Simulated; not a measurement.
# B2 (triplet): one geometry, many settings at distance B1–B2 = 2.897 Å

Aim: run B2 (triplet) at one geometry under a spread of methods and options, and see what each costs and gives.

Computed with an electronic-structure code, Gaussian basis. Level: the settings change from run to run.

13 further runs of the same task are left out: 10 that didn't finish, 3 set aside as unsound or not needed.

### 1 The geometry

The geometry derives from a PBE0/def2-TZVP stationary point (not a proven minimum). One bond is set to the value named and the two fragments are kept rigid.

2 atoms, charge 0, spin multiplicity 3.

Atoms are counted from 1 here; the program's logs count them from 0.

No contacts short enough for the rule that draws bonds.

Geometry (Å):

```
B     0.00000    0.00000    0.00000
B     0.00000    0.00000    2.89700
```

### 2 CCSD(T) on UHF/cc-pVTZ

Input file in.yaml:

```yaml
crystal:
  periodic: [false, false, false]
  atoms:
    - {symbol: B, position_ang: [0.000000, 0.000000, 0.000000]}
    - {symbol: B, position_ang: [0.000000, 0.000000, 2.897000]}
basis:
  gaussian: {orbitals: cc-pVTZ}
magnetization: {spin_polarized: true, initial_magnetization: 2}
correlation: {method: ccsd_t, electrons: outside_noble_gas}
scf: {lower_state_search: off}
```

On the command line:

```
$ dft run in.yaml --threads 1 --pin off --events-out ev --progress --plain --max-ram 2393MiB
```

Standard output:

```text
Functional definition: HF
  name "HF"
  cite "Fock, Z. Phys. 61, 126 (1930) doi:10.1007/BF01340294"
  parent pbe
  exchange = exact_x
  correlation = 0
these checks for a lower state are left out or cut short: stability, starts, cluster_reference, orbital_swaps, neighbouring_geometries, increment
352 factors; integrals over basis functions are off by at most 1.6e-3 eV
mean field evaluation 1: about -1333.9392 eV, gradient 4.2e0 eV
mean field evaluation 2: about -1333.9394 eV, gradient 4.2e0 eV
mean field evaluation 4: about -1334.3022 eV, gradient 6.9e-1 eV
mean field evaluation 8: about -1334.3299 eV, gradient 6.7e-3 eV
mean field evaluation 16: about -1334.3299 eV, gradient 5.6e-5 eV
mean field -1334.32994593 eV, -49.0357210714 hartree, gradient 1.6e-6 eV, S^2 2.057290; 0 other end points of the search recorded, 0 dependent functions left out
2 core orbitals not correlated: weight in the atoms' cores, before any rotation towards them, 1.000 or more for the frozen orbitals, at most 0.000 for the correlated occupied ones
reference -1334.32994593 eV, -49.0357210714 hartree; 4, 2 occupied and 54, 56 virtual orbitals, 352 factors
second order -3.22011558 eV of doubles, -0.00000000 eV of singles
cycle   1  -3.62648658 eV  change   -8.7e-1 eV  update   1.1e-1
cycle   2  -4.00302338 eV  change   -3.8e-1 eV  update   6.5e-2
cycle   3  -4.47602750 eV  change   -4.7e-1 eV  update   4.1e-2
cycle   4  -4.46463436 eV  change    1.1e-2 eV  update   9.9e-3
cycle   5  -4.49049469 eV  change   -2.6e-2 eV  update   4.2e-3
cycle   6  -4.48486986 eV  change    5.6e-3 eV  update   2.0e-3
cycle   7  -4.48020341 eV  change    4.7e-3 eV  update   9.8e-4
cycle   8  -4.48582968 eV  change   -5.6e-3 eV  update   5.2e-4
cycle   9  -4.48360569 eV  change    2.2e-3 eV  update   2.9e-4
cycle  10  -4.48335859 eV  change    2.5e-4 eV  update   7.9e-5
cycle  11  -4.48359100 eV  change   -2.3e-4 eV  update   3.6e-5
cycle  12  -4.48358528 eV  change    5.7e-6 eV  update   1.6e-5
cycle  13  -4.48357443 eV  change    1.1e-5 eV  update   7.8e-6
cycle  14  -4.48357276 eV  change    1.7e-6 eV  update   3.0e-6
cycle  15  -4.48357346 eV  change   -6.9e-7 eV  update   1.1e-6
perturbative correction -0.33033238 eV, -0.0121394910 hartree
WARN: these amplitudes may be one of several solutions (largest doubles amplitude 0.27, level shift 3.17 eV)
Total energy: -1339.14385176 eV, -49.2126288478 hartree
Checks for a lower state left out: stability, starts, cluster_reference, orbital_swaps, neighbouring_geometries, increment
```

Wall time 2 s (1 thread of Arm Neoverse V1, shared host).

From the report: ⟨S²⟩ of the determinant 2.057 (pure triplet: 2.00); correlation -4.8139 eV; T1 0.038; largest double amplitude 0.27. The report flags that the cluster equations may have other roots.

### 3 NEVPT2(4,5)/6-31G*

Input file in.yaml:

```yaml
crystal:
  periodic: [false, false, false]
  atoms:
    - {symbol: B, position_ang: [0.000000, 0.000000, 0.000000]}
    - {symbol: B, position_ang: [0.000000, 0.000000, 2.897000]}
basis:
  gaussian: {orbitals: "6-31G*"}
magnetization: {spin_polarized: false, initial_magnetization: 2}
correlation: {method: sc_nevpt2, electrons: outside_noble_gas, active_space: {window: {electrons: 4, orbitals: 5}, states: [{multiplicity: 3, weights: [0.5, 0.5, 0.5, 0.5]}], root: 2}}
scf: {lower_state_search: full}
output: {forces: true}
```

Launched as before.

Standard output:

```text
Functional definition: HF
  name "HF"
  cite "Fock, Z. Phys. 61, 126 (1930) doi:10.1007/BF01340294"
  parent pbe
  exchange = exact_x
  correlation = 0
474 factors; integrals over basis functions are off by at most 6.7e-8 eV
mean field evaluation 1: about -1333.4194 eV, gradient 3.1e0 eV
mean field evaluation 2: about -1333.4203 eV, gradient 3.1e0 eV
mean field evaluation 4: about -1333.5470 eV, gradient 2.8e-1 eV
mean field evaluation 8: about -1333.5475 eV, gradient 2.9e-2 eV
mean field evaluation 16: about -1333.5475 eV, gradient 1.6e-5 eV
mean field evaluation 32: about -1334.4542 eV, gradient 1.1e0 eV
mean field evaluation 64: about -1334.2961 eV, gradient 8.1e-2 eV
mean field evaluation 96: about -1333.5475 eV, gradient 1.3e-3 eV
mean field evaluation 128: about -1334.4989 eV, gradient 3.6e-4 eV
mean field evaluation 160: about -1334.5228 eV, gradient 4.4e-2 eV
mean field evaluation 192: about -1334.5033 eV, gradient 2.7e-1 eV
mean field evaluation 224: about -1334.2669 eV, gradient 2.5e0 eV
mean field evaluation 256: about -1334.5001 eV, gradient 5.2e-1 eV
mean field evaluation 288: about -1333.5460 eV, gradient 2.8e-1 eV
mean field evaluation 320: about -1333.5156 eV, gradient 5.1e-6 eV
mean field evaluation 352: about -1333.5156 eV, gradient 1.0e-6 eV
mean field -1334.52281787 eV, -49.0428089847 hartree, gradient 1.5e-7 eV, S^2 2.000000; 28 other end points of the search recorded, 0 dependent functions left out
reference -1334.29612253 eV, -49.0344780845 hartree; 6, 4 occupied and 24, 26 virtual orbitals, 474 factors
state -1335.00318431 eV, -49.0604621258 hartree
state -1334.99914050 eV, -49.0603135185 hartree
state -1334.90117918 eV, -49.0567135065 hartree
state -1334.77653024 eV, -49.0521327421 hartree
state -1335.00318431 eV, -49.0604621258 hartree; corrected -1336.87947617 eV, -49.1294145799 hartree
state -1334.99914050 eV, -49.0603135185 hartree; corrected -1336.86299901 eV, -49.1288090555 hartree
state -1334.90117918 eV, -49.0567135065 hartree; corrected -1336.75267524 eV, -49.1247547315 hartree
state -1334.77653024 eV, -49.0521327421 hartree; corrected -1336.62705765 eV, -49.1201383702 hartree
state -1335.34437677 eV, -49.0730007174 hartree
state -1335.31066033 eV, -49.0717616610 hartree
state -1334.84519147 eV, -49.0546559960 hartree
state -1332.66176468 eV, -48.9744165413 hartree
state -1335.34437677 eV, -49.0730007174 hartree; corrected -1337.10814808 eV, -49.1378181173 hartree
state -1335.31066033 eV, -49.0717616610 hartree; corrected -1337.07154754 eV, -49.1364730723 hartree
state -1334.84519147 eV, -49.0546559960 hartree; corrected -1336.60674975 eV, -49.1193920687 hartree
state -1332.66176468 eV, -48.9744165413 hartree; corrected -1334.18454170 eV, -49.0303775648 hartree
state -1335.00318431 eV, -49.0604621258 hartree; corrected -1336.87947617 eV, -49.1294145799 hartree
state -1334.99914050 eV, -49.0603135185 hartree; corrected -1336.86299901 eV, -49.1288090555 hartree
state -1334.90117918 eV, -49.0567135065 hartree; corrected -1336.75267524 eV, -49.1247547315 hartree
state -1334.77653024 eV, -49.0521327421 hartree; corrected -1336.62705765 eV, -49.1201383702 hartree
the calculation of the forces begins
Total energy: -1336.75267524 eV, -49.1247547315 hartree
Atom 0 at     0.000000     0.000000     0.000000 Å, force     0.000000    -0.000000     0.233753 eV/Å
Atom 1 at     0.000000     0.000000     2.897000 Å, force    -0.000000     0.000000    -0.233753 eV/Å
Dipole moment:    -0.000000     0.000000     0.008884 e Å
```

It took 2.6 s on 1 thread of Arm Neoverse V1, shared host.


### 4 MP2 on ROHF/6-31++G**

Input file in.yaml:

```yaml
crystal:
  periodic: [false, false, false]
  atoms:
    - {symbol: B, position_ang: [0.000000, 0.000000, 0.000000]}
    - {symbol: B, position_ang: [0.000000, 0.000000, 2.897000]}
basis:
  gaussian: {orbitals: "6-31++G**"}
magnetization: {spin_polarized: false, initial_magnetization: 2}
hamiltonian: {pseudopotentials: {relativity: none}}
correlation: {method: mp2, electrons: outside_noble_gas}
output: {forces: true}
```

The command is unchanged.

Standard output:

```text
Functional definition: HF
  name "HF"
  cite "Fock, Z. Phys. 61, 126 (1930) doi:10.1007/BF01340294"
  parent pbe
  exchange = exact_x
  correlation = 0
326 factors; integrals over basis functions are off by at most 6.0e-4 eV
mean field evaluation 1: about -1333.5215 eV, gradient 3.2e0 eV
mean field evaluation 2: about -1333.5231 eV, gradient 3.2e0 eV
mean field evaluation 4: about -1333.8552 eV, gradient 6.7e-1 eV
mean field evaluation 8: about -1333.8586 eV, gradient 5.9e-4 eV
mean field evaluation 16: about -1333.8586 eV, gradient 2.3e-5 eV
mean field evaluation 32: about -1334.6924 eV, gradient 1.6e-1 eV
mean field evaluation 64: about -1334.4615 eV, gradient 1.4e0 eV
mean field evaluation 96: about -1334.4811 eV, gradient 4.1e-6 eV
mean field evaluation 128: about -1334.5033 eV, gradient 1.6e-1 eV
mean field evaluation 160: about -1334.6902 eV, gradient 2.1e-1 eV
mean field evaluation 192: about -1334.7146 eV, gradient 1.1e-1 eV
mean field evaluation 224: about -1334.0744 eV, gradient 2.4e0 eV
mean field evaluation 256: about -1334.7004 eV, gradient 1.1e-1 eV
mean field evaluation 288: about -1334.4867 eV, gradient 9.2e-1 eV
mean field -1334.71498100 eV, -49.0498708496 hartree, gradient 3.2e-6 eV, S^2 2.000000; 22 other end points of the search recorded, 0 dependent functions left out
mean field evaluation 320: about -1333.6424 eV, gradient 4.1e0 eV
mean field evaluation 352: about -1334.8795 eV, gradient 4.9e-3 eV
mean field evaluation 384: about -1334.6486 eV, gradient 1.4e0 eV
mean field evaluation 416: about -1334.8400 eV, gradient 1.9e0 eV
mean field evaluation 448: about -1333.0232 eV, gradient 3.4e-1 eV
mean field evaluation 480: about -1334.7513 eV, gradient 9.9e-4 eV
2 core orbitals not correlated: weight in the atoms' cores, before any rotation towards them, 1.000 or more for the frozen orbitals, at most 0.000 for the correlated occupied ones
reference -1334.71498100 eV, -49.0498708496 hartree; 4, 2 occupied and 32, 34 virtual orbitals, 326 factors
second order -2.17797752 eV of doubles, -0.09719943 eV of singles
the calculation of the forces begins
Total energy: -1336.99015795 eV, -49.1334820603 hartree
Atom 0 at     0.000000     0.000000     0.000000 Å, force     0.000000     0.000000     0.440488 eV/Å
Atom 1 at     0.000000     0.000000     2.897000 Å, force    -0.000000    -0.000000    -0.440488 eV/Å
Dipole moment:     0.000000     0.000000     0.229546 e Å
```

Run time: 1.4 s. Hardware: 1 thread of Arm Neoverse V1, shared host.

### 5 CCSDT(Q)/B on UHF/STO-3G

Input file in.yaml:

```yaml
crystal:
  periodic: [false, false, false]
  atoms:
    - {symbol: B, position_ang: [0.000000, 0.000000, 0.000000]}
    - {symbol: B, position_ang: [0.000000, 0.000000, 2.897000]}
basis:
  gaussian: {orbitals: STO-3G, point_charges: [{charge: 0.50, position_ang: [4.454, -0.324, -0.323]}]}
magnetization: {spin_polarized: true, initial_magnetization: 2}
correlation: {method: ccsdt_q_b, electrons: valence}
scf: {lower_state_search: off}
output: {forces: true}
```

Same command.

Standard output:

```text
Functional definition: HF
  name "HF"
  cite "Fock, Z. Phys. 61, 126 (1930) doi:10.1007/BF01340294"
  parent pbe
  exchange = exact_x
  correlation = 0
these checks for a lower state are left out or cut short: starts, cluster_reference, orbital_swaps, neighbouring_geometries, increment
143 factors; integrals over basis functions are off by at most 2.3e-8 eV
mean field evaluation 1: about -1311.7608 eV, gradient 4.1e0 eV
mean field evaluation 2: about -1311.7704 eV, gradient 4.1e0 eV
mean field evaluation 4: about -1312.6120 eV, gradient 3.6e0 eV
mean field evaluation 8: about -1312.6120 eV, gradient 3.6e0 eV
mean field evaluation 16: about -1314.4460 eV, gradient 3.0e-4 eV
mean field -1314.44595995 eV, -48.3049980646 hartree, gradient 2.6e-7 eV, S^2 2.031746; 0 other end points of the search recorded, 0 dependent functions left out
2 core orbitals not correlated: weight in the atoms' cores, before any rotation towards them, 1.000 or more for the frozen orbitals, at most 0.000 for the correlated occupied ones
reference -1314.44595995 eV, -48.3049980646 hartree; 4, 2 occupied and 4, 6 virtual orbitals, 143 factors
second order -0.99521983 eV of doubles, -0.00000000 eV of singles
cycle   1  -1.53748208 eV  change   -5.4e-1 eV  update   9.1e-2
cycle   2  -2.15035917 eV  change   -6.1e-1 eV  update   5.0e-2
cycle   3  -2.13957724 eV  change    1.1e-2 eV  update   1.2e-2
cycle   4  -2.15446505 eV  change   -1.5e-2 eV  update   8.9e-3
cycle   5  -2.17554816 eV  change   -2.1e-2 eV  update   7.1e-3
cycle   6  -2.16488766 eV  change    1.1e-2 eV  update   6.4e-3
cycle   7  -2.17039492 eV  change   -5.5e-3 eV  update   5.8e-3
cycle   8  -2.17894663 eV  change   -8.6e-3 eV  update   5.5e-3
cycle   9  -2.17998408 eV  change   -1.0e-3 eV  update   5.4e-3
cycle  10  -2.19314024 eV  change   -1.3e-2 eV  update   5.4e-3
cycle  11  -2.21383564 eV  change   -2.1e-2 eV  update   5.0e-3
cycle  12  -2.23417239 eV  change   -2.0e-2 eV  update   4.3e-3
cycle  13  -2.24887724 eV  change   -1.5e-2 eV  update   3.4e-3
cycle  14  -2.26180522 eV  change   -1.3e-2 eV  update   2.6e-3
cycle  15  -2.26834222 eV  change   -6.5e-3 eV  update   2.2e-3
cycle  16  -2.27095943 eV  change   -2.6e-3 eV  update   3.5e-3
cycle  17  -2.27166512 eV  change   -7.1e-4 eV  update   2.4e-3
cycle  18  -2.27106828 eV  change    6.0e-4 eV  update   1.3e-3
cycle  19  -2.27154172 eV  change   -4.7e-4 eV  update   4.6e-4
cycle  20  -2.27097269 eV  change    5.7e-4 eV  update   3.7e-4
cycle  21  -2.27063020 eV  change    3.4e-4 eV  update   3.7e-4
cycle  22  -2.27036749 eV  change    2.6e-4 eV  update   3.2e-4
cycle  23  -2.27052103 eV  change   -1.5e-4 eV  update   2.9e-4
cycle  24  -2.27100574 eV  change   -4.8e-4 eV  update   2.3e-4
cycle  25  -2.27128515 eV  change   -2.8e-4 eV  update   1.7e-4
cycle  26  -2.27152839 eV  change   -2.4e-4 eV  update   1.6e-4
cycle  27  -2.27170435 eV  change   -1.8e-4 eV  update   1.5e-4
cycle  28  -2.27177993 eV  change   -7.6e-5 eV  update   2.1e-4
cycle  29  -2.27187087 eV  change   -9.1e-5 eV  update   2.5e-4
cycle  30  -2.27193330 eV  change   -6.2e-5 eV  update   1.5e-4
cycle  31  -2.27196162 eV  change   -2.8e-5 eV  update   8.7e-5
cycle  32  -2.27193470 eV  change    2.7e-5 eV  update   7.5e-5
cycle  33  -2.27182267 eV  change    1.1e-4 eV  update   6.7e-5
cycle  34  -2.27170194 eV  change    1.2e-4 eV  update   7.3e-5
cycle  35  -2.27160649 eV  change    9.5e-5 eV  update   5.6e-5
cycle  36  -2.27156087 eV  change    4.6e-5 eV  update   5.0e-5
cycle  37  -2.27154819 eV  change    1.3e-5 eV  update   4.5e-5
cycle  38  -2.27153706 eV  change    1.1e-5 eV  update   3.7e-5
cycle  39  -2.27152586 eV  change    1.1e-5 eV  update   5.6e-5
cycle  40  -2.27150789 eV  change    1.8e-5 eV  update   4.8e-5
cycle  41  -2.27149417 eV  change    1.4e-5 eV  update   1.5e-5
cycle  42  -2.27149178 eV  change    2.4e-6 eV  update   1.3e-5
cycle  43  -2.27149287 eV  change   -1.1e-6 eV  update   1.1e-5
cycle  44  -2.27149320 eV  change   -3.2e-7 eV  update   8.9e-6
cycle  45  -2.27149136 eV  change    1.8e-6 eV  update   7.5e-6
cycle  46  -2.27148720 eV  change    4.2e-6 eV  update   6.7e-6
cycle  47  -2.27148496 eV  change    2.2e-6 eV  update   6.0e-6
cycle  48  -2.27148456 eV  change    4.0e-7 eV  update   7.0e-6
cycle  49  -2.27148319 eV  change    1.4e-6 eV  update   6.3e-6
cycle  50  -2.27148144 eV  change    1.8e-6 eV  update   7.1e-6
cycle  51  -2.27147837 eV  change    3.1e-6 eV  update   3.8e-6
cycle  52  -2.27147625 eV  change    2.1e-6 eV  update   2.3e-6
cycle  53  -2.27147548 eV  change    7.7e-7 eV  update   2.0e-6
cycle  54  -2.27147529 eV  change    1.9e-7 eV  update   1.9e-6
cycle  55  -2.27147498 eV  change    3.1e-7 eV  update   1.5e-6
cycle  56  -2.27147605 eV  change   -1.1e-6 eV  update   1.4e-6
cycle  57  -2.27147629 eV  change   -2.4e-7 eV  update   1.2e-6
cycle  58  -2.27147652 eV  change   -2.3e-7 eV  update   1.2e-6
cycle   1  -2.27147668 eV  update   1.1e-6
cycle   2  -2.27147665 eV  change    2.4e-8 eV  update   9.3e-7
cycle   3  -2.27147664 eV  change    1.7e-8 eV  update   6.1e-7
cycle   4  -2.27147677 eV  change   -1.3e-7 eV  update   5.0e-7
cycle   5  -2.27147724 eV  change   -4.7e-7 eV  update   4.5e-7
cycle   6  -2.27147754 eV  change   -3.0e-7 eV  update   5.8e-7
cycle   7  -2.27147817 eV  change   -6.3e-7 eV  update   4.6e-7
cycle   8  -2.27147833 eV  change   -1.6e-7 eV  update   2.6e-7
cycle   9  -2.27147842 eV  change   -9.6e-8 eV  update   2.5e-7
cycle  10  -2.27147855 eV  change   -1.3e-7 eV  update   2.5e-7
cycle  11  -2.27147894 eV  change   -3.9e-7 eV  update   2.4e-7
cycle  12  -2.27147928 eV  change   -3.4e-7 eV  update   2.0e-7
cycle  13  -2.27147937 eV  change   -9.0e-8 eV  update   1.7e-7
cycle  14  -2.27147939 eV  change   -1.9e-8 eV  update   2.2e-7
cycle  15  -2.27147946 eV  change   -6.8e-8 eV  update   1.5e-7
cycle  16  -2.27147959 eV  change   -1.3e-7 eV  update   1.7e-7
cycle  17  -2.27147969 eV  change   -9.5e-8 eV  update   1.1e-7
cycle  18  -2.27147975 eV  change   -6.2e-8 eV  update   5.2e-8
cycle  19  -2.27147977 eV  change   -1.5e-8 eV  update   3.3e-8
cycle  20  -2.27147977 eV  change   -4.7e-9 eV  update   2.7e-8
cycle  21  -2.27147977 eV  change    1.9e-9 eV  update   2.2e-8
perturbative correction -0.00771061 eV, -0.0002833598 hartree
WARN: these amplitudes may be one of several solutions (largest doubles amplitude 0.64, level shift 0.00 eV)
the calculation of the forces begins
Total energy: -1316.72515033 eV, -48.3887567662 hartree
Atom 0 at     0.000000     0.000000     0.000000 Å, force     0.016839    -0.001225     0.801971 eV/Å
Atom 1 at     0.000000     0.000000     2.897000 Å, force    -0.001858     0.000135    -0.801849 eV/Å
Dipole moment:    -0.031405     0.002285     0.042269 e Å
Checks for a lower state left out: starts, cluster_reference, orbital_swaps, neighbouring_geometries, increment
```

Wall time 5.5 s (1 thread of Arm Neoverse V1, shared host).

From the report: ⟨S²⟩ of the determinant 2.032 (pure triplet: 2.00); correlation -2.2792 eV; T1 0.087; largest double amplitude 0.64. The report flags that the cluster equations may have other roots.

[end of part 1 of 2]
